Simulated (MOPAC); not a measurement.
Job for MOPAC: AM1 on CH4O (SMILES CO).

```
AM1 1SCF PRECISE CHARGE=0 THREADS=1
CH4O

C      0.68555280 1     0.34947682 1    -0.35468244 1
O     -0.66137539 1     0.20278017 1     0.07652935 1
H      1.37289390 1    -0.28147864 1     0.21926857 1
H      0.95632513 1     1.39133564 1    -0.19042839 1
H      0.80217985 1     0.12518401 1    -1.42035025 1
H     -0.93646698 1    -0.70741956 1    -0.07222238 1
```

Output:

```
*******************************************************************************
 **                                                                           **
 **                              MOPAC v23.2.5                                **
 **                                                                           **
 *******************************************************************************
 ** MOPAC's Digital Object Identifier: https://doi.org/10.5281/zenodo.6511958 **
 **                                                                           **
 ** Please cite the open-source release paper for use of this MOPAC version:  **
 ** J. E. Moussa and J. J. P. Stewart (2026)                                  **
 ** MOPAC: An open-source semiempirical molecular orbital program             **
 ** J. Open Source Softw., 11(119), 8025, https://doi.org/10.21105/joss.08025 **
 *******************************************************************************

                              AM1 CALCULATION RESULTS

 *******************************************************************************
 *  AM1        - The AM1 Hamiltonian to be used
 *
 *
 *
 *                 CHARGE ON SYSTEM = 0
 *
 *
 *
 *  PRECISE    - TIGHTER CRITERIA TO BE USED
 *  1SCF       - DO 1 SCF AND THEN STOP
 *  THREADS=1  - MULTI-THREADING NOT USED
 *  T=         - A TIME OF 172800.0 SECONDS REQUESTED
 *  DUMP=N     - RESTART FILE WRITTEN EVERY 7200.0 SECONDS REQUESTED
 *******************************************************************************
AM1 1SCF PRECISE CHARGE=0 THREADS=1
 CH4O

   ATOM   CHEMICAL          X               Y               Z
  NUMBER   SYMBOL      (ANGSTROMS)     (ANGSTROMS)     (ANGSTROMS)

     1       C          0.68555280  *   0.34947682  *  -0.35468244  *
     2       O         -0.66137539  *   0.20278017  *   0.07652935  *
     3       H          1.37289390  *  -0.28147864  *   0.21926857  *
     4       H          0.95632513  *   1.39133564  *  -0.19042839  *
     5       H          0.80217985  *   0.12518401  *  -1.42035025  *
     6       H         -0.93646698  *  -0.70741956  *  -0.07222238  *



          CARTESIAN COORDINATES

    NO.       ATOM           X           Y           Z

     1         C          0.6856      0.3495     -0.3547
     2         O         -0.6614      0.2028      0.0765
     3         H          1.3729     -0.2815      0.2193
     4         H          0.9563      1.3913     -0.1904
     5         H          0.8022      0.1252     -1.4204
     6         H         -0.9365     -0.7074     -0.0722

  H: (AM1): M.J.S. DEWAR ET AL, J. AM. CHEM. SOC. 107 3902-3909 (1985)
  C: (AM1): M.J.S. DEWAR ET AL, J. AM. CHEM. SOC. 107 3902-3909 (1985)
  O: (AM1): M.J.S. DEWAR ET AL, J. AM. CHEM. SOC. 107 3902-3909 (1985)

           Empirical Formula: C H4 O  =     6 atoms



      MOLECULAR POINT GROUP   :   Cs


      RHF CALCULATION, NO. OF DOUBLY OCCUPIED LEVELS = 7


 -------------------------------------------------------------------------------
 AM1 1SCF PRECISE CHARGE=0 THREADS=1
 CH4O



     1SCF WAS SPECIFIED, SO BFGS WAS NOT USED
     SCF FIELD WAS ACHIEVED


                              AM1 CALCULATION
                                                       MOPAC v23.2.5 Linux




          FINAL HEAT OF FORMATION =        -55.83141 KCAL/MOL =    -233.59862 KJ/MOL


          COSMO AREA              =         66.31 SQUARE ANGSTROMS
          COSMO VOLUME            =         47.44 CUBIC ANGSTROMS

          IONIZATION POTENTIAL    =         11.203527 EV
          HOMO LUMO ENERGIES (EV) =        -11.204  3.691
          NO. OF FILLED LEVELS    =          7
          MOLECULAR WEIGHT        =         32.0420         POINT GROUP:  Cs

          MOLECULAR DIMENSIONS (Angstroms)

            Atom       Atom       Distance
            H     6    H     4     2.82868
            O     2    H     5     1.84927
            H     3    H     5     1.55939


          SCF CALCULATIONS        =          1





   ATOM   CHEMICAL          X               Y               Z
  NUMBER   SYMBOL      (ANGSTROMS)     (ANGSTROMS)     (ANGSTROMS)

     1       C          0.68555280  *   0.34947682  *  -0.35468244  *
     2       O         -0.66137539  *   0.20278017  *   0.07652935  *
     3       H          1.37289390  *  -0.28147864  *   0.21926857  *
     4       H          0.95632513  *   1.39133564  *  -0.19042839  *
     5       H          0.80217985  *   0.12518401  *  -1.42035025  *
     6       H         -0.93646698  *  -0.70741956  *  -0.07222238  *

                             CARTESIAN COORDINATES

   1    C        0.685552800     0.349476820    -0.354682440
   2    O       -0.661375390     0.202780170     0.076529350
   3    H        1.372893900    -0.281478640     0.219268570
   4    H        0.956325130     1.391335640    -0.190428390
   5    H        0.802179850     0.125184010    -1.420350250
   6    H       -0.936466980    -0.707419560    -0.072222380


           Empirical Formula: C H4 O  =     6 atoms



      MOLECULAR POINT GROUP   :   Cs


                  EIGENVALUES
 -37.70899 -27.36687 -18.26315 -15.43496 -15.31635 -12.56111 -11.20353   3.69057
   4.15256   4.30468   4.74844   6.28096


              NET ATOMIC CHARGES AND DIPOLE CONTRIBUTIONS

  ATOM NO.   TYPE          CHARGE      No. of ELECS.   s-Pop       p-Pop
    1          C          -0.066100        4.0661     1.22318     2.84292
    2          O          -0.328949        6.3289     1.87031     4.45864
    3          H           0.052130        0.9479     0.94787
    4          H           0.093675        0.9063     0.90632
    5          H           0.051804        0.9482     0.94820
    6          H           0.197440        0.8026     0.80256
 DIPOLE           X         Y         Z       TOTAL
 POINT-CHG.     0.913    -0.516    -0.461     1.145
 HYBRID         0.122    -0.575    -0.198     0.620
 SUM            1.035    -1.091    -0.659     1.642


          ATOMIC ORBITAL ELECTRON POPULATIONS

     Atom    s        px        py        pz
    1  C   1.22318   0.84148   1.02432   0.97712
    2  O   1.87031   1.27309   1.32031   1.86523
    3  H   0.94787
    4  H   0.90632
    5  H   0.94820
    6  H   0.80256

 **********************
 *                    *
 * JOB ENDED NORMALLY *
 *                    *
 **********************




 == MOPAC DONE ==
```

The run finished.

Cost: very roughly 0.020 core-seconds.
